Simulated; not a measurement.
For 1T (CdI2-type) HfSe2, PBEsol+SOC (PAW) gives:

| Item | Value |
|---|---|
| equilibrium lattice constant a | 3.701 Å |
| c axis length | 6.202 Å |
| band gap at the measured cell (atoms relaxed with PBEsol) | 0.21 eV |

Task: What does HSE06 (plane waves, PAW) give for the same quantities?

Result: 
- lattice constant a: 3.770 Å (rises by 1.9 %)
- lattice parameter c: 6.838 Å (goes up by 10 %)
- band gap at the measured cell (atoms relaxed with PBEsol): 1.13 eV (goes up by 0.92 eV)

For comparison: lattice constant a 3.748 Å (measured, temperature not stated, not corrected to a static lattice; as tabulated in Björkman (2014), arXiv:1406.2436); lattice parameter c 6.153 Å (measured, temperature not stated, zero-point anharmonic expansion removed (computed with revB86b-DF2); no thermal correction; as tabulated in Björkman (2014), arXiv:1406.2436); band gap 1.1 eV (measured, temperature not stated, no zero-point or thermal correction; as tabulated in Das et al. (2018), arXiv:1807.05623).

Changes are worked out from the printed values.

Unless a cell is named, each level is at its own relaxed cell (PBEsol+SOC 24.53, HSE06 28.06 Å³/atom).

Levels without +SOC leave out spin–orbit coupling, which shifts energies and cells of such heavy elements.

Levels without +SOC have no spin–orbit coupling; where heavier elements are present it shifts gaps, mostly down, and can invert bands. Density-functional gaps are differences of (generalised) Kohn–Sham levels.

Caveats: the cell comes from a level without a dispersion term, which matters for the spacing of layers, chains or molecules (PBEsol+SOC, HSE06). The program's density-functional and Hartree–Fock values are scalar-relativistic unless marked +SOC, with PAW data made under PBE.
